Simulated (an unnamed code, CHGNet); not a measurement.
# How well does each level of theory give the c axis length of 1T (CdI2-type) PtSe2?

Reference value: 5.074 Å (measured, temperature not stated, zero-point anharmonic expansion removed (computed with revB86b-DF2); no thermal correction; as tabulated in Björkman (2014), arXiv:1406.2436).

| level (code) | value (Å) | difference (%) |
|---|---|---|
| CHGNet 0.3.0 | 5.824 | +14.8 |
| LDA (unnamed code) | 4.762 | -6.15 |
| PBE (unnamed code) | 6.475 | +28 |
| PBE+SOC (unnamed code) | 6.472 | +28 |
| PBE-D3(BJ) (unnamed code) | 4.820 | -5.01 |
| rVV10 (unnamed code) | 5.162 | +1.73 |
| r²SCAN (unnamed code) | 5.831 | +14.9 |
| PBE0 (unnamed code) | 6.608 | +30 |
| r²SCANh (unnamed code) | 5.938 | +17.0 |

Leaving aside CHGNet 0.3.0 (doubt noted below): The reference's temperature isn't stated, so close values are not ranked against it. Off by more than 1.75 %, or 2.45 % on the side where a correction would as a rule narrow the miss (bounds picked here): PBE0 (+30 %), PBE (+28 %), PBE+SOC (+28 %), r²SCANh (+17.0 %), r²SCAN (+14.9 %), LDA (-6.15 %), PBE-D3(BJ) (-5.01 %).

The measured value has its zero-point expansion removed but no thermal correction, so thermal expansion can still enter the comparison.  Density-functional levels without +SOC have no spin–orbit coupling. CHGNet 0.3.0: the cell is much shorter along c than that of PBE, the kind of data it was trained on, so its miss isn't simply PBE's. LDA: LDA has no dispersion term either, though it tends to give short spacings of layers, chains or molecules. PBE, PBE+SOC, r²SCAN, PBE0, r²SCANh: for a layered or molecular solid the relaxed cell lies over 5 % above the published volume, where the minimum can be shallow. PBE, PBE+SOC, r²SCAN, PBE0, r²SCANh: the cell comes from a level without a dispersion term, which matters for the spacing of layers, chains or molecules. Cutoffs and k meshes differ between the levels. The unnamed code's density-functional and Hartree–Fock values are scalar-relativistic unless marked +SOC, with PAW data made under PBE.

Machine-learned potentials (CHGNet 0.3.0) are trained on DFT data: a solid inside that data is no test of them.

Differences are worked out from the printed values.

The unnamed code is a program for electronic structure.
